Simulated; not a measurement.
**Chalcopyrite CdGeAs₂**

Method: revPBE (plane waves, PAW).

Numerical settings: plane-wave cutoff 520 eV, 8×8×8 k mesh, Fermi–Dirac smearing 0.01 eV, scalar-relativistic PAW data made under PBE.

Cell (relaxed at this level):

Space group I-42d (No. 122); a = 6.099 Å, b = 6.099 Å, c = 11.571 Å, α = 90.00°, β = 90.00°, γ = 90.00°

```csv
atom,site,symmetry,x,y,z
Cd,4a,-4..,0.0000,0.0000,0.0000
Ge,4b,-4..,0.0000,0.0000,0.5000
As,8d,.2.,0.2777,0.2500,0.1250
```
(The calculation used a cell of 8 atoms; values per cell refer to that cell.)

```json
{
  "bulk_modulus": "48.5 GPa",
  "band_gap": "0.09 eV",
  "smallest_direct_gap_on_the_k_points_sampled": "0.21 eV",
  "pressure derivative B′ of the bulk modulus": "4.7"
}
```

Measured, for comparison: band gap 0.57 eV (temperature not stated, no zero-point or thermal correction, direct; as tabulated in Rashkeev et al. (1999), arXiv:cond-mat/9809378); bulk modulus 69.9 GPa (temperature not stated, no zero-point or thermal correction; as tabulated in Toher et al. (2017), arXiv:1611.05714). Computed (rounded) less measured: bulk modulus -31 %.

Note: the bulk modulus comes from volumes at which shape and atoms were relaxed.

The computed gap is indirect: the conduction band minimum lies at Γ, the valence band maximum away from it. This points to an inverted band order at Γ, a failure of the functional here, so the 0.09 eV is probably not the measured direct gap made smaller.

Spin–orbit coupling is not included; it can close the smallest gap of 0.09 eV.

The program is a code for electronic structure.
